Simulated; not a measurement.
# CHOSi (doublet): correlated methods under varied settings

Aim: run CHOSi (doublet) at one geometry under a spread of methods and options, and see what each costs and gives.

Program: an electronic-structure code, Gaussian basis. Level of theory: the settings change from run to run. These are calculated values, not measurements.

17 further runs of the same task are left out: 5 that didn't finish, 12 set aside as unsound or not needed.

**1. What is computed**

The geometry is a PBE0/def2-TZVP stationary point (not a proven minimum).

4 atoms, charge 0, spin multiplicity 2.

Atoms are counted from 1 here; the program's logs count them from 0.

Bond lengths: O1–C2 1.331 Å, O1–Si3 1.857 Å, C2–Si3 1.748 Å, C2–H4 1.085 Å. Angles: C2–O1–Si3 64.0°, O1–C2–Si3 72.8°, O1–C2–H4 121.1°, Si3–C2–H4 166.2°, O1–Si3–C2 43.2°.

**2. CCSD(T) on UHF/cc-pVDZ**

File in.yaml:

```yaml
crystal:
  periodic: [false, false, false]
  atoms:
    - {symbol: O, position_ang: [0.000000, -0.668907, 0.842254]}
    - {symbol: C, position_ang: [0.000000, 0.660489, 0.770206]}
    - {symbol: Si, position_ang: [0.000000, 0.053019, -0.869044]}
    - {symbol: H, position_ang: [0.000000, 1.270023, 1.668016]}
basis:
  gaussian: {orbitals: cc-pVDZ}
magnetization: {spin_polarized: true, initial_magnetization: 1}
correlation: {method: ccsd_t, electrons: valence, diis_vectors: 12}
scf: {lower_state_search: off}
```

Command:

```
$ dft run in.yaml --threads 1 --pin off --events-out ev --progress --plain --max-ram 2393MiB
```

Log (excerpt; [...] marks lines left out):

```text
Functional definition: HF
  name "HF"
  cite "Fock, Z. Phys. 61, 126 (1930) doi:10.1007/BF01340294"
  parent pbe
[...]
488 factors; integrals over basis functions are off by at most 1.1e-3 eV
[...]
mean field -10943.03303429 eV, -402.1490465558 hartree, gradient 2.2e-6 eV, S^2 0.764135; 0 other end points of the search recorded, 0 dependent functions left out
7 core orbitals not correlated: weight in the atoms' cores, before any rotation towards them, 1.000 or more for the frozen orbitals, at most 0.000 for the correlated occupied ones
reference -10943.03303429 eV, -402.1490465558 hartree; 8, 7 occupied and 36, 37 virtual orbitals, 488 factors
second order -10.45549008 eV of doubles, -0.00000000 eV of singles
cycle   1  -10.54583832 eV  change   -9.0e-2 eV  update   1.1e-1
[...]
cycle  13  -11.03650534 eV  change    5.9e-6 eV  update   1.1e-5
perturbative correction -0.44504740 eV, -0.0163551905 hartree
Total energy: -10954.51458703 eV, -402.5709858367 hartree
Checks for a lower state left out: stability, starts, cluster_reference, orbital_swaps, neighbouring_geometries, increment
```

Run time: 1.4 s. Hardware: 1 thread of Arm Neoverse V2, shared host.

From the report: ⟨S²⟩ of the determinant 0.764 (pure doublet: 0.75); correlation -11.4816 eV; T1 0.027; largest double amplitude 0.06.

**3. BCCD/cc-pVDZ**

Edit in.yaml of step 2 so:

```diff
@@ -9,4 +9,5 @@
   gaussian: {orbitals: cc-pVDZ}
-magnetization: {spin_polarized: true, initial_magnetization: 1}
-correlation: {method: ccsd_t, electrons: valence, diis_vectors: 12}
-scf: {lower_state_search: off}
+magnetization: {spin_polarized: false, initial_magnetization: 1}
+hamiltonian: {xc: {name: PBE0}}
+correlation: {method: bccd, electrons: outside_noble_gas}
+scf: {lower_state_search: full}
```

The command is unchanged.

Log (excerpt; [...] marks lines left out):

```text
Functional definition: PBE0
  name "PBE0"
  cite "Adamo & Barone, J. Chem. Phys. 110, 6158 (1999) doi:10.1063/1.478522"
  cite "Perdew, Burke & Ernzerhof, Phys. Rev. Lett. 77, 3865 (1996) doi:10.1103/PhysRevLett.77.3865"
  parent pbe
[...]
488 factors; integrals over basis functions are off by at most 1.1e-3 eV
[...]
mean field -10968.37188381 eV, -403.0802321004 hartree, gradient 3.0e-6 eV, S^2 0.750000; 7 other end points of the search recorded, 0 dependent functions left out
[...]
7 core orbitals not correlated: weight in the atoms' cores, before any rotation towards them, 1.000 or more for the frozen orbitals, at most 0.000 for the correlated occupied ones
reference -10942.50168546 eV, -402.1295198467 hartree; 8, 7 occupied and 36, 37 virtual orbitals, 488 factors
second order -11.12961776 eV of doubles, -0.35850553 eV of singles
cycle   1  -10.93401325 eV  change    5.4e-1 eV  update   1.3e-1
[...]
cycle  15  -11.47013251 eV  change    8.4e-6 eV  update   3.8e-6
Total energy: -10953.97181797 eV, -402.5510394417 hartree
```

Wall time 7.5 s (1 thread of Arm Neoverse V2, shared host).

From the report: correlation -11.4701 eV; largest double amplitude 0.06.

**4. CCSD(T) on ROHF/cc-pVDZ**

Edit in.yaml of step 3 so:

```diff
@@ -10,4 +10,4 @@
 magnetization: {spin_polarized: false, initial_magnetization: 1}
-hamiltonian: {xc: {name: PBE0}}
-correlation: {method: bccd, electrons: outside_noble_gas}
+correlation: {method: ccsd_t, electrons: all}
 scf: {lower_state_search: full}
+output: {forces: true}
```

Launched as before.

Log (excerpt; [...] marks lines left out):

```text
Functional definition: HF
  name "HF"
  cite "Fock, Z. Phys. 61, 126 (1930) doi:10.1007/BF01340294"
  parent pbe
[...]
488 factors; integrals over basis functions are off by at most 1.1e-3 eV
[...]
mean field -10942.89146454 eV, -402.1438439636 hartree, gradient 2.8e-6 eV, S^2 0.750000; 10 other end points of the search recorded, 0 dependent functions left out
[...]
determinant -10942.89146454 eV, -402.1438439636 hartree, with singles and doubles -10954.34453552 eV, -402.5647365591 hartree
determinant -10940.53834567 eV, -402.0573684402 hartree, with singles and doubles -10952.43368258 eV, -402.4945140086 hartree
determinant -10940.24950085 eV, -402.0467535887 hartree, with singles and doubles -10951.61293266 eV, -402.4643520055 hartree
reference -10942.89146454 eV, -402.1438439636 hartree; 15, 14 occupied and 36, 37 virtual orbitals, 488 factors
second order -10.90460438 eV of doubles, -0.08049934 eV of singles
cycle   1  -11.45440463 eV  change   -1.3e-3 eV  update   3.6e-3
[...]
cycle  12  -11.45597725 eV  change    4.0e-7 eV  update   4.6e-7
perturbative correction -0.46496394 eV, -0.0170871096 hartree
[...]
Total energy: -10954.81240573 eV, -402.5819304719 hartree
Atom 0 at     0.000000    -0.668907     0.842254 Å, force    -0.000000    -1.120346     1.128170 eV/Å
Atom 1 at     0.000000     0.660489     0.770206 Å, force    -0.000000     0.695124     0.359682 eV/Å
Atom 2 at     0.000000     0.053019    -0.869044 Å, force     0.000000     0.178365    -1.853081 eV/Å
Atom 3 at     0.000000     1.270023     1.668016 Å, force    -0.000000     0.246857     0.365229 eV/Å
Dipole moment:    -0.000000     0.244245     0.012298 e Å
```

Run time: 31 s. Hardware: 1 thread of Arm Neoverse V2, shared host; peak memory 0.31 GiB.

From the report: correlation -11.9209 eV; T1 0.019; largest double amplitude 0.06.

**5. CCSDT/6-31G**

Edit in.yaml of step 4 so:

```diff
@@ -8,6 +8,7 @@
 basis:
-  gaussian: {orbitals: cc-pVDZ}
+  gaussian: {orbitals: 6-31G, point_charges: [{charge: -1.00, position_ang: [4.279, -0.591, 0.765]}]}
 magnetization: {spin_polarized: false, initial_magnetization: 1}
-correlation: {method: ccsd_t, electrons: all}
-scf: {lower_state_search: full}
+hamiltonian: {xc: {name: PBE}}
+correlation: {method: ccsdt, electrons: outside_noble_gas}
+accuracy: high
 output: {forces: true}
```

Same command.

Log (excerpt; [...] marks lines left out):

```text
Functional definition: PBE
  name "PBE"
  cite "Perdew, Burke & Ernzerhof, Phys. Rev. Lett. 77, 3865 (1996) doi:10.1103/PhysRevLett.77.3865"
  parent pbe
[...]
747 factors; integrals over basis functions are off by at most 3.8e-9 eV
[...]
mean field -10965.42221739 eV, -402.9718338589 hartree, gradient 9.2e-8 eV, S^2 0.750000; 2 other end points of the search recorded, 0 dependent functions left out
7 core orbitals not correlated: weight in the atoms' cores, before any rotation towards them, 1.000 or more for the frozen orbitals, at most 0.000 for the correlated occupied ones
reference -10939.16896139 eV, -402.0070444960 hartree; 8, 7 occupied and 18, 19 virtual orbitals, 747 factors
second order -7.78309888 eV of doubles, -0.54162781 eV of singles
cycle   1  -7.44485515 eV  change    8.4e-1 eV  update   1.4e-1
[...]
cycle  31  -8.31210298 eV  change    1.7e-9 eV  update   1.7e-9
[...]
Total energy: -10947.48106437 eV, -402.3125086465 hartree
Atom 0 at     0.000000    -0.668907     0.842254 Å, force    -0.168354    -3.680271     2.248645 eV/Å
Atom 1 at     0.000000     0.660489     0.770206 Å, force    -0.110089     3.268924     1.999007 eV/Å
Atom 2 at     0.000000     0.053019    -0.869044 Å, force     0.189526     0.149263    -4.243079 eV/Å
Atom 3 at     0.000000     1.270023     1.668016 Å, force     0.137011     0.203103     0.042062 eV/Å
Dipole moment:     0.167786     0.325948     0.009181 e Å
```

Run time: 66 s. Hardware: 1 thread of Arm Neoverse V2, shared host; peak memory 0.71 GiB.

From the report: correlation -8.3121 eV; T1 0.017; largest double amplitude 0.07. The orbitals are Kohn-Sham ones, so correlation energy and T1 don't compare with those on Hartree-Fock orbitals.

**6. All runs side by side**

Where basis and cores are those of an earlier UCCSDT(Q)/cc-pVDZ run (-10954.5948 eV), and the state is the same kind, the miss against it is given.

| level | correlated | functions | energy (eV) | from UCCSDT(Q) (meV) | time |
| --- | --- | --- | --- | --- | --- |
| CCSD(T) on UHF/cc-pVDZ | valence | 51 | -10954.5146 | 80.2 | 1.4 s |
| BCCD/cc-pVDZ (on PBE0 orbitals) | outside noble gas | 51 | -10953.9718 | 622.9 | 7.5 s |
| CCSD(T) on ROHF/cc-pVDZ | all | 51 | -10954.8124 |  | 31 s |
| CCSDT/6-31G (beside a point charge, on PBE orbitals) | outside noble gas | 33 | -10947.4811 |  | 66 s |

**7. Summary of results**

| quantity | value |
| --- | --- |
| runs | 4 |
| quickest | CCSD(T) on UHF/cc-pVDZ, 1.4 s |
| slowest | CCSDT/6-31G (beside a point charge, on PBE orbitals), 66 s |

In words: Total energies in different bases, with other cores or another treatment of relativity can't be set against each other. CCSDT/6-31G (beside a point charge, on PBE orbitals) took 49 times as long as CCSD(T) on UHF/cc-pVDZ; the jobs differ in more than the method. Among the correlated runs with a miss given, it spans +80 to +623 meV. Cores frozen from Kohn-Sham orbitals shift the total energy.
